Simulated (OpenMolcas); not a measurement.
# C2H5F (SMILES CCF) at Slater/def2-TZVP

We compute energy and forces of C2H5F. 

The calculation is run with OpenMolcas 26.06.

9 further runs of the same task are left out: 9 set aside as unsound or not needed.

## 1. The system as given

C2H5F: 8 atoms, total charge 0, spin state singlet. As SMILES, `CCF`. The shape is that of a PBE0-D4/def2-TZVP optimisation.

Bond lengths: C1–C2 1.504 Å, C2–F3 1.386 Å, C1–H4 1.093 Å, C1–H5 1.092 Å, C1–H6 1.091 Å, C2–H7 1.094 Å, C2–H8 1.094 Å. Some angles: C1–C2–F3 110.1°, C1–C2–H7 111.6°, C1–C2–H8 111.6°, F3–C2–H7 107.4°, F3–C2–H8 107.4°, C2–C1–H4 109.9°, C2–C1–H5 110.8°, C2–C1–H6 110.8°, H7–C2–H8 108.6°, H4–C1–H5 108.4°.

## 2. Energy and gradient at Slater/def2-TZVP

job.inp

```
>>> EXPORT MOLCAS_PRINT=2

&GATEWAY
 BasLib=$CurrDir
 Coord
 8
 bohr
 C     -0.81579477     1.07128574    -0.50002153
 C      0.71507237    -1.13213492     0.43558187
 F      3.14318146    -0.35224495     1.03273533
 H     -2.72857555     0.44862098    -0.96867361
 H      0.03514891     1.88689154    -2.19283820
 H     -0.94542998     2.53790219     0.94448512
 H      0.87683292    -2.61065664    -1.00117690
 H     -0.10639158    -1.95775627     2.14446121
 Basis=def2-TZVP
 Group=NoSym

&SEWARD

&SCF
 KSDFT=HFS
 Thresholds=1e-07 0.0001 0.0001 0.001
 PrOrbitals=0

&ALASKA
```

The basis set def2-TZVP is read from a file made from the Basis Set Exchange's data (not shown).

Command:

```sh
$ export MOLCAS_MEM=1860
$ pymolcas job.inp > job.log
```

Q: Predict the results. Wanted: total energy; dipole moment; HOMO energy; LUMO energy; HOMO–LUMO gap; largest force on an atom.

Answer, from the run:

At Slater/def2-TZVP:

| quantity | value |
| --- | --- |
| total energy | -176.04675 Eh |
| dipole moment | 1.75 D |
| HOMO energy | -6.36 eV |
| LUMO energy | 1.35 eV |
| HOMO–LUMO gap | 7.71 eV |
| largest force on an atom | 0.921 eV/Å |

In words: The largest force is 0.92 eV/Å: the shape isn't a stationary point for this species at this level. The measured dipole moment is 1.96 D (NIST CCCBDB); the computed value is 0.21 D (11 %) too low.

**Sources of the measured values.**

NIST CCCBDB quotes, for the gas: dipole moment 1.96 D.

Time and hardware: the OpenMolcas run behind this (8 atoms in its input) took 20 s on one thread of Arm Neoverse V2. The host was shared with other jobs, which can slow a run.
